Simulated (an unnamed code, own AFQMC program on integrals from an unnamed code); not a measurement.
# BC+ (singlet): AFQMC on the coupled-cluster ladder at distance B1–C2 = 4.151 Å, cc-pVDZ, part 2 of 3

unnamed code, Gaussian basis, and an in-house AFQMC program on its integrals; all values are calculated; cc-pVDZ, frozen cores. The steps go on from the part before.

**11. B2PLYP (unrestricted)**

in.yaml reads:

```yaml
crystal:
  periodic: [false, false, false]
  atoms:
    - {symbol: B, position_ang: [0.000000, 0.000000, 0.000000]}
    - {symbol: C, position_ang: [0.000000, 0.000000, 4.151000]}
basis:
  gaussian: {orbitals: cc-pVDZ}
total_charge: 1
magnetization: {spin_polarized: true, initial_magnetization: 0}
hamiltonian: {xc: {name: B2PLYP}}
correlation: {electrons: outside_noble_gas}
```

Command:

```bash
$ dft run in.yaml --threads 1 --pin off --events-out ev --progress --plain --max-ram 8192MiB --backend cpu
```

Log, cut to the lines that bear on the results:

```text
Functional definition: B2PLYP
  name "B2PLYP"
  cite "Grimme, J. Chem. Phys. 124, 034108 (2006) doi:10.1063/1.2148954"
  cite "Becke, Phys. Rev. A 38, 3098 (1988) doi:10.1103/PhysRevA.38.3098"
  cite "Lee, Yang & Parr, Phys. Rev. B 37, 785 (1988) doi:10.1103/PhysRevB.37.785"
[...]
266 factors; integrals over basis functions are off by at most 5.0e-4 eV
[...]
mean field -1689.71208152 eV, -62.0957736680 hartree, gradient 1.2e-6 eV, S^2 1.008671; 13 other end points of the search recorded, 0 dependent functions left out
2 core orbitals not correlated: weight in the atoms' cores, before any rotation towards them, 1.000 or more for the frozen orbitals, at most 0.000 for the correlated occupied ones
reference -1689.71220832 eV, -62.0957783278 hartree; 3, 3 occupied and 23, 23 virtual orbitals, 266 factors
second order -3.08005001 eV of doubles, -0.00000000 eV of singles
Total energy: -1690.54382183 eV, -62.1263395603 hartree
```

Wall time 1.8 s (1 thread of AMD EPYC 7R13 (Zen 3), shared host); peak memory 1.5 GiB.

From the report: ⟨S²⟩ of the determinant 1.009 (pure singlet: 0.00). The determinant of B2PLYP (⟨S²⟩ 1.01) is far from a pure spin state, so its energy mixes those of several spin states; that is harmless only where they are near-degenerate.

**12. CCSDTQ on RHF**

in.yaml reads:

```yaml
crystal:
  periodic: [false, false, false]
  atoms:
    - {symbol: B, position_ang: [0.000000, 0.000000, 0.000000]}
    - {symbol: C, position_ang: [0.000000, 0.000000, 4.151000]}
basis:
  gaussian: {orbitals: cc-pVDZ}
total_charge: 1
magnetization: {spin_polarized: false}
correlation: {method: ccsdtq, electrons: outside_noble_gas}
```

Command:

```bash
$ dft run in.yaml --threads 1 --pin off --events-out ev --progress --plain --max-ram 24576MiB --backend cuda --devices 0, --max-vram 18GiB
```

Log, cut to the lines that bear on the results:

```text
Functional definition: HF
  name "HF"
  cite "Fock, Z. Phys. 61, 126 (1930) doi:10.1007/BF01340294"
  parent pbe
[...]
461 factors; integrals over basis functions are off by at most 1.3e-7 eV
[...]
mean field -1682.78298866 eV, -61.8411342020 hartree, gradient 1.5e-6 eV, S^2 0.000000; 7 other end points of the search recorded, 0 dependent functions left out; unrestricted orbitals would lower it
[...]
2 core orbitals not correlated: weight in the atoms' cores, before any rotation towards them, 1.000 or more for the frozen orbitals, at most 0.000 for the correlated occupied ones
reference -1682.78298866 eV, -61.8411342020 hartree; 3, 3 occupied and 23, 23 virtual orbitals, 461 factors
second order -2.71340460 eV of doubles, -0.00000000 eV of singles
cycle   1  -3.55113530 eV  change   -8.4e-1 eV  update   1.1e-1
[...]
cycle  56  -4.51958931 eV  change   7.1e-11 eV  update   5.3e-7
Total energy: -1687.30257797 eV, -62.0072260456 hartree
```

Wall time 9.5 s (1 × NVIDIA H100 80GB HBM3 with 1 thread of AMD EPYC 7R13 (Zen 3), shared host); peak host memory 1.5 GiB.

From the report: correlation -4.5196 eV; T1 0.026; largest double amplitude 0.36.

**13. Phaseless AFQMC, CISD trial on RHF**

It reads the integrals that the CCSD(T) run on this determinant wrote.

Command:

```bash
$ afqmc ham --method phaseless --trial cisd --walkers 4000 --populations 20 --least-time 60 --time-step 0.005 --steps-per-block 50 --equilibration-blocks 40 --max-blocks 4000 --target-error 0.00029 --factor-cut 1e-05 --seed 6330 --release-times 0.24,0.51,0.99,1.62,2.4 --release-step 0.03 --release-every 3 --taylor-order 6
```

Log:

```text
orbitals 26  electrons 3 3  factors 147 of 266
reference energy -61.84113400 Eh
CCSD correlation -0.15976242 Eh in 20 cycles, weight of the determinant in the CISD state 0.7757
energy of the start -62.000890 Eh
 block  time / (1/Eh)  mean weight  energy / Eh
     1     0.250  1.0001  -61.998684
     2     0.500  0.9999  -61.998295
     3     0.750  1.0000  -61.998551
     4     1.000  1.0001  -61.998958
     5     1.250  0.9999  -61.999647
     6     1.500  0.9999  -62.000090
     7     1.750  1.0001  -62.000519
     8     2.000  1.0000  -62.000568
     9     2.250  1.0000  -62.000908
    10     2.500  0.9999  -62.001099
    13     3.250  0.9999  -62.001972
    16     4.000  0.9997  -62.002410
    19     4.750  0.9998  -62.002064
    22     5.500  0.9997  -62.002164
    25     6.250  1.0000  -62.002337
    28     7.000  0.9998  -62.003354
    31     7.750  0.9996  -62.004101
    34     8.500  1.0000  -62.004370
    37     9.250  1.0000  -62.003184
    40    10.000  1.0002  -62.005059
    43    10.750  1.0002  -62.005116
    46    11.500  1.0002  -62.006451
    49    12.250  1.0001  -62.005917
    52    13.000  0.9998  -62.003573
    55    13.750  0.9997  -62.004878
    58    14.500  1.0002  -62.004672
    61    15.250  0.9999  -62.006443
    64    16.000  1.0001  -62.006294
    67    16.750  1.0005  -62.005587
    70    17.500  0.9998  -62.006101
    73    18.250  1.0008  -62.005705
    76    19.000  0.9995  -62.005516
    79    19.750  1.0001  -62.005203
    82    20.500  1.0004  -62.005672
    85    21.250  0.9995  -62.006462
    88    22.000  0.9996  -62.006793
    91    22.750  1.0003  -62.004987
    94    23.500  0.9991  -62.008981
    97    24.250  1.0002  -62.005444
   100    25.000  0.9997  -62.006596
   103    25.750  0.9999  -62.007387
   106    26.500  1.0000  -62.005405
   109    27.250  0.9999  -62.005304
   112    28.000  1.0003  -62.004795
   115    28.750  1.0005  -62.005390
   118    29.500  0.9999  -62.003892
   121    30.250  1.0003  -62.005617
   124    31.000  1.0002  -62.004851
   127    31.750  1.0000  -62.004469
   130    32.500  1.0004  -62.004246
error from the spread of 20 populations
released: time / (1/Eh)  energy / Eh  error  mean overlap
  0.24  -62.006559  0.000179  1.0013
  0.51  -62.007368  0.000212  1.0020
  0.99  -62.008267  0.000286  1.0045
  1.62  -62.008500  0.000414  1.0157
  2.40  -62.008574  0.000563  1.0164
energy -62.005635 +/- 0.000167 Eh
```

Energy -1687.2593 ± 0.0046 eV. Caveats: constraint bias not in the error.

**14. Phaseless AFQMC, single-determinant trial on RHF**

It reads the integrals that the CCSD(T) run on this determinant wrote.

Command:

```bash
$ afqmc ham --method phaseless --trial hf --walkers 4000 --populations 20 --least-time 40 --time-step 0.005 --steps-per-block 20 --equilibration-blocks 160 --max-blocks 4000 --target-error 0.00145 --factor-cut 1e-05 --seed 243 --taylor-order 6
```

Log:

```text
orbitals 26  electrons 3 3  factors 147 of 266
reference energy -61.84113400 Eh
CCSD correlation -0.15976242 Eh in 20 cycles, weight of the determinant in the CISD state 0.7757
energy of the start -61.841134 Eh
 block  time / (1/Eh)  mean weight  energy / Eh
     1     0.100  1.0004  -61.860556
     2     0.200  1.0004  -61.876481
     3     0.300  1.0008  -61.890653
     4     0.400  1.0005  -61.902165
     5     0.500  1.0005  -61.911351
     6     0.600  1.0004  -61.919988
     7     0.700  1.0006  -61.926833
     8     0.800  1.0006  -61.933597
     9     0.900  1.0002  -61.939134
    10     1.000  1.0001  -61.944643
    15     1.500  1.0000  -61.962222
    22     2.200  1.0001  -61.976407
    29     2.900  0.9999  -61.983030
    36     3.600  1.0000  -61.985322
    43     4.300  0.9998  -61.993228
    50     5.000  0.9998  -61.994695
    57     5.700  1.0000  -61.998679
    64     6.400  1.0000  -61.995264
    71     7.100  0.9997  -61.996380
    78     7.800  1.0000  -62.003051
    85     8.500  1.0002  -62.006169
    92     9.200  1.0000  -62.009827
    99     9.900  0.9996  -62.000835
   106    10.600  1.0003  -62.012008
   113    11.300  0.9997  -62.013132
   120    12.000  0.9998  -62.017645
   127    12.700  1.0001  -62.022623
   134    13.400  1.0002  -62.031312
   141    14.100  0.9998  -62.019159
   148    14.800  0.9997  -62.016167
   155    15.500  1.0001  -62.013082
   162    16.200  0.9998  -62.018205
   169    16.900  1.0005  -62.010445
   176    17.600  0.9996  -62.013423
   183    18.300  0.9999  -62.019251
   190    19.000  1.0000  -62.022086
   197    19.700  0.9997  -62.018501
   204    20.400  0.9998  -62.013384
   211    21.100  0.9998  -62.019302
   218    21.800  0.9999  -62.019777
   225    22.500  1.0001  -62.020752
   232    23.200  0.9996  -62.014503
   239    23.900  1.0000  -62.004933
   246    24.600  1.0001  -62.016792
   253    25.300  1.0001  -62.024465
   260    26.000  0.9999  -62.018432
   267    26.700  0.9997  -62.011577
   274    27.400  0.9998  -62.018588
   281    28.100  0.9998  -62.014468
   288    28.800  0.9997  -62.026611
   295    29.500  0.9999  -62.022611
error from the spread of 20 populations
energy -62.018430 +/- 0.001368 Eh
```

Energy -1687.6075 ± 0.0372 eV. Caveats: constraint bias not in the error.

**15. Phaseless AFQMC, single-determinant trial on RHF (settings varied)**

It reads the integrals that the CCSD(T) run on this determinant wrote.

Command:

```bash
$ afqmc ham --method phaseless --trial hf --walkers 20 --populations 1 --least-time 40 --time-step 0.005 --steps-per-block 25 --equilibration-blocks 24 --max-blocks 480 --target-error 0.00116 --factor-cut 1e-05 --seed 9550 --taylor-order 8
```

Log:

```text
orbitals 26  electrons 3 3  factors 147 of 266
reference energy -61.84113400 Eh
CCSD correlation -0.15976242 Eh in 20 cycles, weight of the determinant in the CISD state 0.7757
energy of the start -61.841134 Eh
 block  time / (1/Eh)  mean weight  energy / Eh
     1     0.125  1.0012  -61.863796
     2     0.250  0.9997  -61.879441
     3     0.375  1.0028  -61.898840
     4     0.500  1.0026  -61.911780
     5     0.625  0.9981  -61.919492
     6     0.750  1.0014  -61.931134
     7     0.875  0.9998  -61.934980
     8     1.000  0.9984  -61.931615
     9     1.125  1.0028  -61.938940
    10     1.250  0.9996  -61.935342
    13     1.625  0.9984  -61.932219
    25     3.125  0.9991  -61.994066
    37     4.625  1.0024  -61.990141
    49     6.125  0.9982  -62.013407
    61     7.625  0.9973  -61.969192
    73     9.125  1.0015  -61.964585
    85    10.625  1.0013  -61.992836
    97    12.125  0.9972  -62.005670
   109    13.625  1.0020  -61.979620
   121    15.125  1.0009  -61.963896
   133    16.625  1.0024  -61.970030
   145    18.125  0.9997  -61.975808
   157    19.625  1.0006  -62.031461
   169    21.125  0.9977  -61.978127
   181    22.625  0.9960  -62.050042
   193    24.125  0.9981  -62.018653
   205    25.625  0.9983  -62.015822
   217    27.125  0.9962  -62.059280
   229    28.625  1.0033  -62.069116
   241    30.125  1.0100  -62.108705
   253    31.625  1.0055  -62.057556
   265    33.125  1.0009  -62.000690
   277    34.625  1.0009  -61.917898
   289    36.125  1.0004  -61.977369
   301    37.625  1.0029  -62.221973
   313    39.125  0.9958  -62.399925
   325    40.625  0.9964  -62.094728
   337    42.125  0.9995  -62.027725
   349    43.625  1.0046  -62.070377
   361    45.125  0.9966  -61.969854
   373    46.625  0.9957  -62.052347
   385    48.125  0.9994  -62.140086
   397    49.625  1.0041  -62.173406
   409    51.125  1.0008  -61.991926
   421    52.625  1.0012  -61.985149
   433    54.125  1.0004  -62.052139
   445    55.625  0.9989  -61.976947
   457    57.125  0.9979  -61.978552
   469    58.625  0.9997  -61.934808
   481    60.125  0.9957  -61.968309
   493    61.625  0.9977  -61.981705
blocks merged  error / Eh  count
     1  0.004325  480
     2  0.005396  240
     4  0.006369  120
     8  0.007996  60
    16  0.010583  30
    32  0.011049  15
energy -62.027495 +/- 0.010583 Eh
```

Energy -1687.8541 ± 0.2880 eV. The run doesn't count as converged. Caveats: constraint bias not in the error; error not settled; error above the target.

**16. UHF**

Edit in.yaml of step 12 so:

```diff
@@ -8,3 +8,4 @@
 total_charge: 1
-magnetization: {spin_polarized: false}
-correlation: {method: ccsdtq, electrons: outside_noble_gas}
+magnetization: {spin_polarized: true, initial_magnetization: 0}
+hamiltonian: {xc: hf}
+output: {orbitals: {seedname: orbitals}}
```

Command:

```bash
$ dft run in.yaml --threads 1 --pin off --events-out ev --progress --plain --max-ram 24576MiB --backend cuda --devices 0, --max-vram 18GiB
```

Log, cut to the lines that bear on the results:

```text
Functional definition: HF
  name "HF"
  cite "Fock, Z. Phys. 61, 126 (1930) doi:10.1007/BF01340294"
  parent pbe
[...]
266 factors; integrals over basis functions are off by at most 5.0e-4 eV
[...]
mean field -1684.40089825 eV, -61.9005912826 hartree, gradient 1.6e-6 eV, S^2 1.013501; 8 other end points of the search recorded, 0 dependent functions left out
reference -1684.40089825 eV, -61.9005912826 hartree; 5, 5 occupied and 23, 23 virtual orbitals, 266 factors
Total energy: -1684.40089825 eV, -61.9005912826 hartree
```

Wall time 2.9 s (1 × NVIDIA H100 80GB HBM3 with 1 thread of AMD EPYC 7R13 (Zen 3), shared host); peak host memory 1.5 GiB.

From the report: ⟨S²⟩ of the determinant 1.014 (pure singlet: 0.00). The determinant of HF (⟨S²⟩ 1.01) is far from a pure spin state, so its energy mixes those of several spin states; that is harmless only where they are near-degenerate.

**17. CCSD(T) on UHF**

Edit in.yaml of step 16 so:

```diff
@@ -9,3 +9,2 @@
 magnetization: {spin_polarized: true, initial_magnetization: 0}
-hamiltonian: {xc: hf}
-output: {orbitals: {seedname: orbitals}}
+correlation: {method: ccsd_t, electrons: outside_noble_gas, hamiltonian_folder: ham}
```

Launched as before.

Log, cut to the lines that bear on the results:

```text
Functional definition: HF
  name "HF"
  cite "Fock, Z. Phys. 61, 126 (1930) doi:10.1007/BF01340294"
  parent pbe
[...]
266 factors; integrals over basis functions are off by at most 5.0e-4 eV
[...]
mean field -1684.40089825 eV, -61.9005912826 hartree, gradient 3.4e-11 eV, S^2 1.013501; 34 other end points of the search recorded, 0 dependent functions left out
determinant -1684.40089825 eV, -61.9005912826 hartree, with singles and doubles -1688.06040106 eV, -62.0350755305 hartree
[...]
reference -1684.40089825 eV, -61.9005912826 hartree; 3, 3 occupied and 23, 23 virtual orbitals, 266 factors
second order -2.21803148 eV of doubles, -0.00000000 eV of singles
cycle   1  -3.79054069 eV  change   -2.9e-7 eV  update   3.0e-6
perturbative correction -0.18439546 eV, -0.0067764081 hartree
WARN: the results are in doubt because among natural orbitals full CI differs from the method by +1.573 eV
Total energy: -1688.37583439 eV, -62.0466674916 hartree
In doubt: among natural orbitals full CI differs from the method by +1.573 eV
```

Run time: 7.5 s. Hardware: 1 × NVIDIA H100 80GB HBM3 with 1 thread of AMD EPYC 7R13 (Zen 3), shared host; peak host memory 1.5 GiB.

From the report: ⟨S²⟩ of the determinant 1.014 (pure singlet: 0.00); correlation -3.9749 eV; T1 0.013; largest double amplitude 0.38. The determinant of CCSD(T) (⟨S²⟩ 1.01) is far from a pure spin state, so its energy mixes those of several spin states; high orders of coupled cluster remove much of that, low ones don't. The program marks this result as in doubt; its last lines say why.

This run also writes the integrals to the folder ham.

[end of part 2 of 3]
